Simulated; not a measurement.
# B₂H (doublet): trial inputs and their diagnosis at scale of all distances = 1.751

3 inputs are run for B₂H (doublet) as typed; the log has to tell whether the result can be used and what must change.

Computed with an electronic-structure code, Gaussian basis. Level: the settings change from run to run.

11 further runs of the same task are left out: 9 that didn't finish, 2 set aside as unsound or not needed.

### 1 What is computed

The geometry derives from a PBE0/def2-TZVP stationary point (not a proven minimum). All distances are scaled together.

3 atoms, charge 0, spin multiplicity 2.

Atoms are counted from 1 here; the program's logs count them from 0.

No contacts short enough for the rule that draws bonds.

### 2 Attempt 1

File in.yaml:

```yaml
crystal:
  periodic: [false, false, false]
  atoms:
    - {symbol: B, position_ang: [0.000000, 0.000000, 0.201521]}
    - {symbol: B, position_ang: [0.000000, 0.000000, -2.464747]}
    - {symbol: H, position_ang: [0.000000, 0.000000, 2.263226]}
basis:
  gaussian: {orbitals: STO-3G}
magnetization: {spin_polarized: false, initial_magnetization: 1}
correlation: {active_space: {window: {electrons: 1, orbitals: 3}, fixed_orbitals: true}}
scf: {lower_state_search: light}
frozen_core: true
output: {forces: true}
```

On the command line:

```
> dft run in.yaml --threads 1 --pin off --events-out ev --progress --plain --max-ram 2393MiB
```

The log of the run:

```text
Error: YAML parse error: error: line 12 column 1: unknown field `frozen_core`, expected one of crystal, accuracy, basis, kpoints, hamiltonian, magnetization, projection, total_charge, correlation, batch, efield, external_charges, scf, relax, neb, saddle, md, ramp, phonons, dielectric, real_time, elastic, magnetic_configurations, gw, evaluate, workflow, output, checkpoint, execution
  --> <input>:12:1
   |
10 | correlation: {active_space: {window: {electrons: 1, orbitals: 3},…
11 | scf: {lower_state_search: light}
12 | frozen_core: true
   | ^ unknown field `frozen_core`, expected one of crystal, accuracy, basis, kpoints, hamiltonian, magnetization, projection, total_charge, correlation, batch, efield, external_charges, scf, relax, neb, saddle, md, ramp, phonons, dielectric, real_time, elastic, magnetic_configurations, gw, evaluate, workflow, output, checkpoint, execution
13 | output: {forces: true}
   |
```

Wall time 0.03 s (1 thread of Arm Neoverse V1, shared host).

What is wrong: The run was refused. The input holds a key that the program doesn't read here. To mend it, remove it or spell it as the reference does.

### 3 Attempt 2

File in.yaml:

```yaml
crystal:
  periodic: [false, false, false]
  atoms:
    - {symbol: B, position_ang: [0.000000, 0.000000, 0.201521]}
    - {symbol: B, position_ang: [0.000000, 0.000000, -2.464747]}
    - {symbol: H, position_ang: [0.000000, 0.000000, 2.263226]}
basis:
  gaussian: {orbitals: 6-31G, fitting: {mean_field: def2-universal-jkfit}}
correlation: {method: sc_nevpt2, electrons: valence, active_space: {window: {electrons: 3, orbitals: 3}}}
magnetization: {spin_polarized: true, initial_magnetization: 1}
```

The command is unchanged.

The log of the run:

```text
Error: invalid value for `correlation.active_space`: it starts from restricted Hartree–Fock orbitals; set hamiltonian.xc: hf without magnetization.spin_polarized
```

Wall time 0.03 s (1 thread of Arm Neoverse V1, shared host).

Diagnosis: The run was refused. An active space is asked on unrestricted orbitals. Cure: drop spin_polarized: true.

### 4 Attempt 3

File in.yaml:

```yaml
crystal:
  periodic: [false, false, false]
  atoms:
    - {symbol: B, position_ang: [0.000000, 0.000000, 0.201521]}
    - {symbol: B, position_ang: [0.000000, 0.000000, -2.464747]}
    - {symbol: H, position_ang: [0.000000, 0.000000, 2.263226]}
basis:
  gaussian: {orbitals: aug-cc-pVTZ}
magnetization: {spin_polarized: false, initial_magnetization: 1}
correlation: {method: ccsdtq, electrons: all}
output: {forces: true}
```

The command is unchanged.

The log of the run:

```text
Functional definition: HF
  name "HF"
  cite "Fock, Z. Phys. 61, 126 (1930) doi:10.1007/BF01340294"
  parent pbe
  exchange = exact_x
  correlation = 0
1326 factors; integrals over basis functions are off by at most 1.6e-7 eV
mean field evaluation 1: about -1346.6659 eV, gradient 1.1e1 eV
mean field evaluation 2: about -1346.6661 eV, gradient 1.1e1 eV
mean field evaluation 4: about -1348.4741 eV, gradient 2.9e0 eV
mean field evaluation 8: about -1348.8129 eV, gradient 3.8e-1 eV
mean field evaluation 16: about -1346.6657 eV, gradient 1.1e1 eV
mean field evaluation 32: about -1347.7417 eV, gradient 1.8e-6 eV
mean field evaluation 64: about -1339.8072 eV, gradient 1.2e1 eV
mean field evaluation 96: about -1347.9545 eV, gradient 9.5e-1 eV
mean field evaluation 128: about -1348.1695 eV, gradient 4.8e-1 eV
mean field evaluation 160: about -1336.7031 eV, gradient 5.1e0 eV
mean field evaluation 192: about -1340.5775 eV, gradient 2.9e0 eV
mean field evaluation 224: about -1348.1032 eV, gradient 2.7e-2 eV
mean field evaluation 256: about -1346.3271 eV, gradient 2.7e-1 eV
mean field evaluation 288: about -1343.3043 eV, gradient 2.9e-1 eV
mean field evaluation 320: about -1348.8162 eV, gradient 3.9e-1 eV
mean field evaluation 352: about -1343.5183 eV, gradient 7.9e-1 eV
mean field evaluation 384: about -1346.3283 eV, gradient 1.5e-1 eV
mean field evaluation 416: about -1344.0525 eV, gradient 8.6e-2 eV
mean field evaluation 448: about -1344.0485 eV, gradient 2.3e0 eV
mean field evaluation 480: about -1341.5201 eV, gradient 5.5e-2 eV
mean field evaluation 512: about -1343.3076 eV, gradient 2.2e-2 eV
mean field -1348.81453875 eV, -49.5680200398 hartree, gradient 2.0e-6 eV, S^2 0.750000; 15 other end points of the search recorded, 0 dependent functions left out
mean field evaluation 544: about -1348.9191 eV, gradient 2.3e-2 eV
mean field evaluation 576: about -1349.2561 eV, gradient 9.1e-6 eV
mean field evaluation 608: about -1348.1280 eV, gradient 4.6e0 eV
mean field evaluation 640: about -1348.9488 eV, gradient 4.6e-1 eV
mean field evaluation 672: about -1349.2693 eV, gradient 7.2e-2 eV
mean field evaluation 704: about -1349.2709 eV, gradient 3.8e-2 eV
mean field evaluation 736: about -1348.4931 eV, gradient 1.1e-3 eV
mean field evaluation 768: about -1349.2291 eV, gradient 4.7e-1 eV
mean field evaluation 800: about -1348.4914 eV, gradient 5.3e-1 eV
mean field evaluation 832: about -1349.2437 eV, gradient 3.5e-1 eV
mean field evaluation 864: about -1348.3681 eV, gradient 1.6e0 eV
determinant -1348.81453875 eV, -49.5680200398 hartree, with singles and doubles -1354.68154251 eV, -49.7836284513 hartree
determinant -1348.10327522 eV, -49.5418815872 hartree, with singles and doubles -1354.10592871 eV, -49.7624750342 hartree
determinant -1347.74168460 eV, -49.5285933770 hartree, with singles and doubles -1353.97739084 eV, -49.7577513546 hartree
determinant -1346.32848988 eV, -49.4766594290 hartree, with singles and doubles -1352.84492276 eV, -49.7161339204 hartree
determinant -1341.77931133 eV, -49.3094802006 hartree, with singles and doubles -1347.83377725 eV, -49.5319777194 hartree
determinant -1341.72134051 eV, -49.3073498124 hartree, with singles and doubles -1349.29561623 eV, -49.5856993111 hartree
determinant -1348.69592238 eV, -49.5636609687 hartree, with singles and doubles -1354.64762124 eV, -49.7823818673 hartree
determinant -1348.69592238 eV, -49.5636609687 hartree, with singles and doubles -1354.49910233 eV, -49.7769238983 hartree
determinant -1348.81453875 eV, -49.5680200398 hartree, with singles and doubles -1354.50538265 eV, -49.7771546956 hartree
unrestricted determinant -1349.27124024 eV, -49.5848035099 hartree, S^2 1.3573
reference -1348.81453875 eV, -49.5680200398 hartree; 6, 5 occupied and 109, 110 virtual orbitals, 1326 factors
```

It took 99 s on 1 thread of Arm Neoverse V1, shared host.

Diagnosis: The run was cut at its time limit. The job is too large for the time given. Cure: a smaller basis or space, or a lower level; a longer limit helps only where the log shows it near its end.

### 5 How the runs ended

```csv
attempt,level,ended,cause,time
1,"CASCI(1,3)/STO-3G",refused,the input holds a key that the program doesn't read here,0.03 s
2,"NEVPT2(3,3)/6-31G",refused,an active space is asked on unrestricted orbitals,0.03 s
3,CCSDTQ on ROHF/aug-cc-pVTZ,cut at its time limit,the job is too large for the time given,99 s
```

2 refused, 1 cut at its time limit.
